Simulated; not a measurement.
# Computed properties of Al

Al:
```xyz
1
Lattice="0.0000 2.0070 2.0070 2.0070 0.0000 2.0070 2.0070 2.0070 0.0000" Properties=species:S:1:pos:R:3 pbc="T T T"
Al     0.0000     0.0000     0.0000
```

Space group Fm-3m (No. 225), fcc (Cu type); conventional cell a = 4.014 Å, b = 4.014 Å, c = 4.014 Å, α = 90.00°, β = 90.00°, γ = 90.00°.

Method: PBEsol (plane waves, PAW). The cell and atoms are relaxed at this level. Other levels are named where they apply.

### Cell and energy

```
Item                 Result
---------------  ----------
Volume per atom    16.17 Å³
Density          2.77 g/cm³
```

### Electronic structure

```
Quantity                                                                     Value
------------------------------------  --------------------------------------------
Electronic character                                             metallic (no gap)
Density of states at the Fermi level  0.38 states/eV per atom (mean over ±0.08 eV)
```

### Mechanics

```
Quantity                                                                      Result
--------------------------------------------  --------------------------------------
Bulk modulus (Birch–Murnaghan fit)                                          82.5 GPa
Pressure derivative B′                                                           4.6
Elastic constants (relaxed ions, GPa)              C11 = 119, C12 = 64.1, C44 = 36.7
Mechanical stability                          stable (all eigenvalues of C positive)
Hill bulk and shear moduli                                         82.5 and 32.7 GPa
Young's modulus                                                             86.8 GPa
Poisson's ratio                                                                 0.32
Debye temperature from the elastic constants                                   454 K
```

Measured values beside these (the calculation is for a static lattice, so differences also hold thermal and zero-point effects unless the basis says static lattice):

```tsv
quantity	measured	PBEsol	basis and source
a (Å)	4.018	4.014	static lattice; 0 K; static lattice: zero-point anharmonic expansion removed; as given in Daniel Mejia-Rodriguez, S. B. Trickey, Physical review. B. (2018), arXiv:1807.09216
B₀ (GPa)	80.8	82.5	static lattice; 0 K; corrected for temperature and zero-point phonon effects; as given in H. Levämäki, M. P. J. Punkkinen, K. Kokko et al., Physical Review B (2014), arXiv:1402.3671
C11 (GPa)	114	119	0 K or low temperature; 0 K; low-temperature values given for 0 K; zero-point effects included; as given in Changle Li, Song Lu, Levente Vitos, Scripta Materialia (2021), arXiv:2102.01972
C12 (GPa)	61.9	64.1	0 K or low temperature; 0 K; low-temperature values given for 0 K; zero-point effects included; as given in Changle Li, Song Lu, Levente Vitos, Scripta Materialia (2021), arXiv:2102.01972
C44 (GPa)	31.6	36.7	0 K or low temperature; 0 K; low-temperature values given for 0 K; zero-point effects included; as given in Changle Li, Song Lu, Levente Vitos, Scripta Materialia (2021), arXiv:2102.01972
```

Symmetry was held in the PBEsol relaxation. As this level gives no gap, shear constants depend on the k-mesh and smearing (Fermi–Dirac, 0.1 eV here).

Potentials: the earlier of the program's two PAW sets. The files were generated under PBE; for other functionals the program regenerates the frozen cores, and for LDA and PBEsol the local potential too.
